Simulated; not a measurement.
Rock-salt SrSe: how far can PBE be trusted?

Programs: an electronic-structure code.

### Question
For which of these properties of rock-salt SrSe does PBE miss the measurement, in which direction and by how much: lattice constant a, formation enthalpy?

### Answer
PBE is well off the measurement for the lattice constant a (+0.98 %).  In between, or not called against an uncorrected reference: formation enthalpy (-0.073 eV/atom).

```json
[
 {"property": "lattice constant a (Å)", "PBE": "6.295", "HSE06": "6.271", "PBE0": "6.269", "reference": "6.234*", "PBE less reference": "+0.98 %"},
 {"property": "bulk modulus (GPa)", "PBE": "41.2", "HSE06": "43.8", "PBE0": "44.0", "reference": "–", "PBE less reference": "–"},
 {"property": "cohesive energy (eV/atom)", "PBE": "4.19", "HSE06": "4.24", "PBE0": "4.25", "reference": "–", "PBE less reference": "–"},
 {"property": "band gap (eV), at the measured cell, all with SOC", "PBE": "2.06 (indirect)", "HSE06": "2.91", "PBE0": "3.58", "reference": "–", "PBE less reference": "–"},
 {"property": "formation enthalpy (eV/atom)", "PBE": "-2.072", "HSE06": "-2.264", "PBE0": "-2.290", "reference": "-1.999*", "PBE less reference": "-0.073 eV/atom"},
 {"property": "direct gap at Γ (eV), at the measured cell, all with SOC", "PBE": "2.88", "HSE06": "3.82", "PBE0": "4.46", "reference": "–", "PBE less reference": "–"}
]
```

Where no measured value is used, PBE differs from HSE06 by -5.9 % in the bulk modulus; from HSE06 by -0.05 eV/atom in the cohesive energy; from HSE06 by -0.85 eV in the band gap; from HSE06 by -0.94 eV in the direct gap at Γ.

A star marks values at room or unstated temperature without corrections; heat and zero-point motion as a rule enlarge cells and lower moduli and gaps.

Called well off beyond 0.500 eV/atom for the formation enthalpy (bounds picked here from the quality of each reference); against an uncorrected reference the lattice constant a is called beyond 0.5 % where a correction would as a rule widen the miss, else beyond 3 %.

Free atoms are spin-polarised, in the lowest state found; at levels without +SOC their spin–orbit coupling is left out.

Differences are worked out from the printed values.

The references are measured values: lattice constant a room temperature, formation enthalpy room temperature, unchecked.

Unless a row names a cell, each level is at its own relaxed cell.

Density-functional gaps are differences of (generalised) Kohn–Sham levels.

Caveats: an element that serves as reference has a cell well above its measured volume (PBE). The program's density-functional and Hartree–Fock values are scalar-relativistic unless marked +SOC, with PAW data made under PBE.

References as tabulated in Lucero et al. (2012), arXiv:1111.4515; the CRC Handbook.
